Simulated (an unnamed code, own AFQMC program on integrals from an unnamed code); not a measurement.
# CHN (singlet): quantum Monte Carlo beside coupled cluster at distance N1–C2 = 3.864 Å, cc-pVDZ, part 2 of 2

unnamed code, Gaussian basis, and an in-house AFQMC program on its integrals; all values are calculated; cc-pVDZ, frozen cores. The steps go on from the part before.

**12. Phaseless AFQMC, CISD trial on RHF (settings varied)**

It reads the integrals that the CCSD(T) run on this determinant wrote.

Started as:

```sh
$ afqmc ham --method phaseless --trial cisd --walkers 20 --populations 1 --least-time 40 --time-step 0.005 --steps-per-block 5 --equilibration-blocks 400 --max-blocks 1600 --target-error 0.00152 --factor-cut 1e-06 --seed 301 --taylor-order 6
```

Log:

```text
orbitals 31  electrons 5 5  factors 215 of 313
reference energy -92.28884204 Eh
CCSD correlation -0.42071549 Eh in 31 cycles, weight of the determinant in the CISD state 0.4675
energy of the start -92.709558 Eh
 block  time / (1/Eh)  mean weight  energy / Eh
     1     0.025  1.0014  -92.707582
     2     0.050  1.0014  -92.706244
     3     0.075  0.9990  -92.704864
     4     0.100  0.9979  -92.703744
     5     0.125  0.9989  -92.702746
     6     0.150  0.9989  -92.702021
     7     0.175  0.9960  -92.700936
     8     0.200  1.0016  -92.699829
     9     0.225  1.0007  -92.698944
    10     0.250  1.0011  -92.698440
    51     1.275  0.9996  -92.707714
   101     2.525  1.0000  -92.708717
   151     3.775  1.0062  -92.721416
   201     5.025  1.0028  -92.726071
   251     6.275  0.9960  -92.801834
   301     7.525  1.0037  -92.742494
   351     8.775  1.0015  -92.745813
   401    10.025  1.0000  -92.650375
   451    11.275  1.0011  -92.754601
   501    12.525  1.0056  -92.678734
   551    13.775  0.9973  -92.676271
   601    15.025  0.9982  -92.764856
   651    16.275  0.9978  -92.687446
   701    17.525  1.0012  -92.719668
   751    18.775  1.0043  -92.757629
   801    20.025  0.9960  -92.732278
   851    21.275  0.9850  -92.632566
   901    22.525  1.0041  -92.677655
   951    23.775  1.0039  -92.673705
  1001    25.025  1.0036  -92.685098
  1051    26.275  1.0035  -92.746082
  1101    27.525  1.0031  -92.684118
  1151    28.775  0.9881  -92.668927
  1201    30.025  0.9976  -92.741683
  1251    31.275  0.9974  -92.729704
  1301    32.525  1.0026  -92.723476
  1351    33.775  0.9988  -92.712612
  1401    35.025  1.0048  -92.717656
  1451    36.275  1.0061  -92.780716
  1501    37.525  1.0004  -92.749502
  1551    38.775  0.9993  -92.670803
  1601    40.025  0.9982  -92.792552
  1651    41.275  1.0042  -92.696144
  1701    42.525  1.0064  -92.636643
  1751    43.775  1.0018  -92.681484
  1801    45.025  1.0021  -92.712266
  1851    46.275  0.9990  -92.671517
  1901    47.525  0.9992  -92.744408
  1951    48.775  0.9997  -92.676832
blocks merged  error / Eh  count
     1  0.001042  1600
     2  0.001434  800
     4  0.001974  400
     8  0.002638  200
    16  0.003344  100
    32  0.004345  50
    64  0.004793  25
   128  0.005586  12
energy -92.713946 +/- 0.004793 Eh
```

Energy -2522.8750 ± 0.1304 eV. The run doesn't count as converged. Caveats: constraint bias not in the error; error above the target; lower state; other roots.

**13. UHF**

The input, in.yaml:

```yaml
crystal:
  periodic: [false, false, false]
  atoms:
    - {symbol: N, position_ang: [0.000000, 0.000000, 2.932242]}
    - {symbol: C, position_ang: [0.000000, 0.000000, -0.931758]}
    - {symbol: H, position_ang: [0.000000, 0.000000, -2.000483]}
basis:
  gaussian: {orbitals: cc-pVDZ}
magnetization: {spin_polarized: true, initial_magnetization: 0}
hamiltonian: {xc: hf}
output: {orbitals: {seedname: orbitals}}
```

Started as:

```sh
$ dft run in.yaml --threads 1 --pin off --events-out ev --progress --plain --max-ram 1382MiB
```

Log, cut to the lines that bear on the results:

```text
Functional definition: HF
  name "HF"
  cite "Fock, Z. Phys. 61, 126 (1930) doi:10.1007/BF01340294"
  parent pbe
[...]
313 factors; integrals over basis functions are off by at most 7.4e-4 eV
[...]
mean field -2521.74261933 eV, -92.6723319618 hartree, gradient 1.2e-6 eV, S^2 3.007263; 5 other end points of the search recorded, 0 dependent functions left out
reference -2521.74261933 eV, -92.6723319618 hartree; 7, 7 occupied and 26, 26 virtual orbitals, 313 factors
Total energy: -2521.74261933 eV, -92.6723319618 hartree
```

Run time: 0.51 s. Hardware: 1 thread of Arm Neoverse V2, shared host.

From the report: ⟨S²⟩ of the determinant 3.007 (pure singlet: 0.00). The determinant is far from a pure spin state, so its energy mixes those of several spin states (harmless only where they are near-degenerate, as at dissociation).

**14. CCSD(T) on UHF**

in.yaml: that of step 13 with these lines changed.

```diff
@@ -9,3 +9,2 @@
 magnetization: {spin_polarized: true, initial_magnetization: 0}
-hamiltonian: {xc: hf}
-output: {orbitals: {seedname: orbitals}}
+correlation: {method: ccsd_t, electrons: outside_noble_gas, hamiltonian_folder: ham}
```

The command is unchanged.

Log, cut to the lines that bear on the results:

```text
Functional definition: HF
  name "HF"
  cite "Fock, Z. Phys. 61, 126 (1930) doi:10.1007/BF01340294"
  parent pbe
[...]
313 factors; integrals over basis functions are off by at most 7.4e-4 eV
[...]
mean field -2521.74261933 eV, -92.6723319618 hartree, gradient 1.2e-6 eV, S^2 3.007263; 17 other end points of the search recorded, 0 dependent functions left out
[...]
reference -2521.74261933 eV, -92.6723319618 hartree; 5, 5 occupied and 26, 26 virtual orbitals, 313 factors
second order -3.57464946 eV of doubles, -0.00000000 eV of singles
cycle   1  -4.43755903 eV  change    2.0e-5 eV  update   1.8e-4
[...]
cycle   8  -4.43753081 eV  change    9.6e-6 eV  update   7.5e-6
perturbative correction -0.04545833 eV, -0.0016705627 hartree
Total energy: -2526.22560847 eV, -92.8370787740 hartree
```

Run time: 3.4 s. Hardware: 1 thread of Arm Neoverse V2, shared host.

From the report: ⟨S²⟩ of the determinant 3.007 (pure singlet: 0.00); correlation -4.4830 eV; T1 0.012; largest double amplitude 0.04. The determinant is far from a pure spin state, so its energy mixes those of several spin states (harmless only where they are near-degenerate, as at dissociation).

This run also writes the integrals to the folder ham.

**15. CCSDT(Q) on UHF**

in.yaml: that of step 14 with these lines changed.

```diff
@@ -9,2 +9,2 @@
 magnetization: {spin_polarized: true, initial_magnetization: 0}
-correlation: {method: ccsd_t, electrons: outside_noble_gas, hamiltonian_folder: ham}
+correlation: {method: ccsdt_q, electrons: outside_noble_gas}
```

The command is unchanged.

Log, cut to the lines that bear on the results:

```text
Functional definition: HF
  name "HF"
  cite "Fock, Z. Phys. 61, 126 (1930) doi:10.1007/BF01340294"
  parent pbe
[...]
538 factors; integrals over basis functions are off by at most 2.2e-7 eV
[...]
mean field -2521.74263537 eV, -92.6723325511 hartree, gradient 1.2e-6 eV, S^2 3.007264; 18 other end points of the search recorded, 0 dependent functions left out
[...]
reference -2521.74263537 eV, -92.6723325511 hartree; 5, 5 occupied and 26, 26 virtual orbitals, 538 factors
second order -3.57464034 eV of doubles, -0.00000000 eV of singles
cycle   1  -4.22624335 eV  change   -6.5e-1 eV  update   4.7e-2
[...]
cycle  25  -4.49411322 eV  change    8.9e-9 eV  update   8.8e-7
perturbative correction -0.00181074 eV, -0.0000665435 hartree
Total energy: -2526.23855932 eV, -92.8375547091 hartree
```

Run time: 37 s. Hardware: 1 thread of Arm Neoverse V2, shared host; peak memory 0.36 GiB.

From the report: ⟨S²⟩ of the determinant 3.007 (pure singlet: 0.00); correlation -4.4959 eV; T1 0.013; largest double amplitude 0.05. The determinant is far from a pure spin state, so its energy mixes those of several spin states (harmless only where they are near-degenerate, as at dissociation).

**16. Phaseless AFQMC, CISD trial on UHF**

It reads the integrals that the CCSD(T) run on this determinant wrote.

Started as:

```sh
$ afqmc ham --method phaseless --trial cisd --walkers 60 --populations 1 --least-time 40 --time-step 0.005 --steps-per-block 50 --equilibration-blocks 40 --max-blocks 300 --target-error 0.00076 --factor-cut 1e-05 --start spin_pure --seed 3561 --release-times 0.24,0.51,0.99,1.62,2.4 --release-step 0.03 --release-every 4 --taylor-order 6
```

Log:

```text
orbitals 31  electrons 5 5  factors 193 of 313
reference energy -92.67233196 Eh
CCSD correlation -0.16307647 Eh in 15 cycles, weight of the determinant in the CISD state 0.9352
energy of the start -92.834364 Eh
 block  time / (1/Eh)  mean weight  energy / Eh
     1     0.250  0.9986  -92.833791
     2     0.500  1.0008  -92.834278
     3     0.750  0.9998  -92.835396
     4     1.000  1.0002  -92.835680
     5     1.250  0.9998  -92.836256
     6     1.500  1.0003  -92.836877
     7     1.750  0.9991  -92.838046
     8     2.000  1.0004  -92.838143
     9     2.250  1.0003  -92.837379
    10     2.500  1.0032  -92.839122
    11     2.750  0.9999  -92.839007
    16     4.000  0.9989  -92.837539
    21     5.250  0.9979  -92.839990
    26     6.500  1.0011  -92.836863
    31     7.750  0.9989  -92.837074
    36     9.000  0.9996  -92.839640
    41    10.250  0.9998  -92.839455
    46    11.500  0.9994  -92.838596
    51    12.750  0.9992  -92.838482
    56    14.000  1.0003  -92.836836
    61    15.250  0.9990  -92.837616
    66    16.500  1.0026  -92.837890
    71    17.750  0.9985  -92.837206
    76    19.000  1.0013  -92.836321
    81    20.250  0.9999  -92.836593
    86    21.500  0.9994  -92.837197
    91    22.750  1.0002  -92.838119
    96    24.000  0.9976  -92.838265
   101    25.250  1.0015  -92.835597
   106    26.500  1.0016  -92.840557
   111    27.750  1.0007  -92.840685
   116    29.000  0.9991  -92.835706
   121    30.250  0.9975  -92.838701
   126    31.500  1.0003  -92.837841
   131    32.750  1.0009  -92.839692
   136    34.000  1.0001  -92.837482
   141    35.250  0.9979  -92.837416
   146    36.500  0.9995  -92.839549
   151    37.750  0.9983  -92.837312
   156    39.000  1.0007  -92.838211
   161    40.250  1.0010  -92.839682
   166    41.500  0.9997  -92.839217
   171    42.750  0.9990  -92.834146
   176    44.000  0.9994  -92.840309
   181    45.250  1.0011  -92.837810
   186    46.500  1.0031  -92.836426
   191    47.750  1.0010  -92.835828
   196    49.000  0.9980  -92.836298
blocks merged  error / Eh  count
     1  0.000111  160
     2  0.000135  80
     4  0.000170  40
     8  0.000205  20
    16  0.000197  10
released: time / (1/Eh)  energy / Eh  error  mean overlap
  0.24  -92.837577  0.000230  1.0063
  0.51  -92.837576  0.000156  1.0012
  0.99  -92.837862  0.000208  0.9948
  1.62  -92.837707  0.000290  1.0003
  2.40  -92.838002  0.000369  0.9866
energy -92.837461 +/- 0.000205 Eh
```

Energy -2526.2360 ± 0.0056 eV. Caveats: constraint bias not in the error.

**17. Phaseless AFQMC, CISD trial on UHF (settings varied)**

It reads the integrals that the CCSD(T) run on this determinant wrote.

Started as:

```sh
$ afqmc ham --method phaseless --trial cisd --walkers 40 --populations 1 --least-time 40 --time-step 0.04 --steps-per-block 25 --equilibration-blocks 3 --max-blocks 60 --target-error 0.00152 --factor-cut 1e-05 --start determinant --seed 1732 --release-times 0.5,1,2 --release-step 0.1 --release-every 1 --taylor-order 6
```

Log:

```text
orbitals 31  electrons 5 5  factors 193 of 313
reference energy -92.67233196 Eh
CCSD correlation -0.16307647 Eh in 15 cycles, weight of the determinant in the CISD state 0.9352
energy of the start -92.835408 Eh
 block  time / (1/Eh)  mean weight  energy / Eh
     1     1.000  0.9998  -92.835533
     2     2.000  1.0343  -92.837150
     3     3.000  1.0058  -92.839282
     4     4.000  0.9966  -92.840124
     5     5.000  0.9874  -92.836371
     6     6.000  0.9942  -92.838089
     7     7.000  1.0107  -92.838342
     8     8.000  0.9936  -92.836973
     9     9.000  0.9863  -92.836759
    10    10.000  0.9935  -92.840316
    11    11.000  1.0105  -92.835344
    12    12.000  1.0041  -92.839914
    13    13.000  0.9849  -92.842643
    14    14.000  0.9870  -92.836611
    15    15.000  1.0022  -92.835983
    16    16.000  0.9931  -92.837804
    17    17.000  1.0022  -92.838070
    18    18.000  1.0035  -92.838736
    19    19.000  0.9823  -92.836793
    20    20.000  0.9837  -92.838131
    21    21.000  0.9906  -92.835723
    22    22.000  1.0085  -92.836259
    23    23.000  0.9940  -92.835487
    24    24.000  0.9910  -92.837649
    25    25.000  0.9798  -92.837668
    26    26.000  1.0082  -92.837579
    27    27.000  1.0083  -92.838586
    28    28.000  0.9922  -92.840598
    29    29.000  1.0011  -92.838196
    30    30.000  0.9866  -92.836704
    31    31.000  0.9821  -92.837103
    32    32.000  1.0186  -92.837030
    33    33.000  1.0099  -92.838028
    34    34.000  1.0077  -92.840487
    35    35.000  1.0103  -92.837912
    36    36.000  0.9811  -92.837740
    37    37.000  1.0029  -92.836875
    38    38.000  0.9912  -92.837633
    39    39.000  1.0178  -92.838606
    40    40.000  0.9963  -92.839067
    41    41.000  1.0187  -92.836453
    42    42.000  0.9863  -92.837625
    43    43.000  1.0122  -92.836859
blocks merged  error / Eh  count
     1  0.000244  40
     2  0.000262  20
     4  0.000207  10
released: time / (1/Eh)  energy / Eh  error  mean overlap
  0.50  -92.838036  0.000210  0.9690
  1.00  -92.837747  0.000185  0.9710
  2.00  -92.837690  0.000194  0.9327
energy -92.837821 +/- 0.000262 Eh
```

Energy -2526.2458 ± 0.0071 eV. The run doesn't count as converged. Caveats: constraint bias not in the error; error not settled.

**18. Phaseless AFQMC, CISD trial on UHF (settings varied)**

It reads the integrals that the CCSD(T) run on this determinant wrote.

Started as:

```sh
$ afqmc ham --method phaseless --trial cisd --walkers 20 --populations 1 --least-time 40 --time-step 0.005 --steps-per-block 5 --equilibration-blocks 400 --max-blocks 1600 --target-error 0.00152 --factor-cut 1e-06 --start spin_pure --seed 301 --taylor-order 6
```

Log:

```text
orbitals 31  electrons 5 5  factors 215 of 313
reference energy -92.67233196 Eh
CCSD correlation -0.16307633 Eh in 15 cycles, weight of the determinant in the CISD state 0.9352
energy of the start -92.834364 Eh
 block  time / (1/Eh)  mean weight  energy / Eh
     1     0.025  1.0012  -92.833960
     2     0.050  1.0017  -92.833772
     3     0.075  1.0006  -92.833688
     4     0.100  0.9980  -92.833577
     5     0.125  1.0005  -92.833534
     6     0.150  1.0003  -92.833425
     7     0.175  0.9963  -92.833508
     8     0.200  1.0001  -92.833679
     9     0.225  1.0015  -92.834077
    10     0.250  1.0012  -92.833922
    51     1.275  1.0009  -92.838077
   101     2.525  0.9993  -92.837064
   151     3.775  1.0035  -92.836713
   201     5.025  1.0016  -92.837021
   251     6.275  0.9985  -92.839015
   301     7.525  1.0032  -92.840113
   351     8.775  1.0006  -92.840419
   401    10.025  0.9977  -92.835660
   451    11.275  1.0009  -92.839735
   501    12.525  1.0015  -92.838678
   551    13.775  0.9999  -92.835936
   601    15.025  0.9978  -92.839141
   651    16.275  0.9957  -92.836717
   701    17.525  1.0020  -92.842773
   751    18.775  1.0023  -92.836712
   801    20.025  0.9952  -92.841052
   851    21.275  0.9980  -92.836532
   901    22.525  1.0017  -92.841682
   951    23.775  1.0025  -92.839232
  1001    25.025  0.9992  -92.837829
  1051    26.275  0.9992  -92.836848
  1101    27.525  0.9996  -92.835740
  1151    28.775  0.9999  -92.836921
  1201    30.025  0.9980  -92.834921
  1251    31.275  0.9976  -92.837680
  1301    32.525  1.0021  -92.834774
  1351    33.775  0.9999  -92.835682
  1401    35.025  1.0026  -92.836239
  1451    36.275  1.0026  -92.841620
  1501    37.525  1.0019  -92.837997
  1551    38.775  0.9985  -92.836468
  1601    40.025  1.0005  -92.843338
  1651    41.275  1.0030  -92.841287
  1701    42.525  1.0027  -92.838140
  1751    43.775  0.9973  -92.838595
  1801    45.025  1.0014  -92.834677
  1851    46.275  1.0002  -92.841973
  1901    47.525  0.9996  -92.836698
  1951    48.775  0.9988  -92.837578
blocks merged  error / Eh  count
     1  0.000074  1600
     2  0.000102  800
     4  0.000140  400
     8  0.000189  200
    16  0.000242  100
    32  0.000289  50
    64  0.000321  25
   128  0.000432  12
energy -92.837957 +/- 0.000321 Eh
```

Energy -2526.2495 ± 0.0087 eV. Caveats: constraint bias not in the error. The error still grows with block length (0.0079 to 0.0118 eV), so the bar may be too small.

**19. All levels side by side**

On the UHF determinant, counted from CCSDT(Q) (a yardstick, not exact):

| level | energy (eV) | from CCSDT(Q) (kcal/mol) | statistical error (kcal/mol) |
| --- | --- | --- | --- |
| HF | -2521.7426 | +103.68 |  |
| MP2 | -2525.3173 | +21.25 |  |
| CCSD | -2526.1802 | +1.35 |  |
| CCSD(T) | -2526.2256 | +0.30 |  |
| CCSDT(Q) | -2526.2386 | 0.00 |  |
| Phaseless AFQMC, CISD trial, step 0.005, 60 walkers | -2526.2360 | +0.06 | 0.13 |
| Phaseless AFQMC, CISD trial, step 0.005, 20 walkers | -2526.2495 | -0.25 | 0.20 |

The functionals' totals stand on their own zeros and serve differences with other points: PBE -2528.292 eV; r2SCAN -2530.941 eV; PBE0 -2529.002 eV; B3LYP -2531.779 eV; wB97M-V -2530.883 eV; B2PLYP -2529.592 eV.

**20. Outcome**

The summary covers parts 1 to 2.

| quantity | value |
| --- | --- |
| CCSD(T) on UHF from CCSDT(Q) | +0.30 kcal/mol |
| Phaseless AFQMC, CISD trial on UHF from CCSDT(Q) | +0.06 ± 0.13 kcal/mol |

In words: On UHF the phaseless walk with the CISD trial lies +0.06 kcal/mol from CCSDT(Q), within three error bars. Error bars are statistical and leave out the constraint, the time step and what remains of the start.
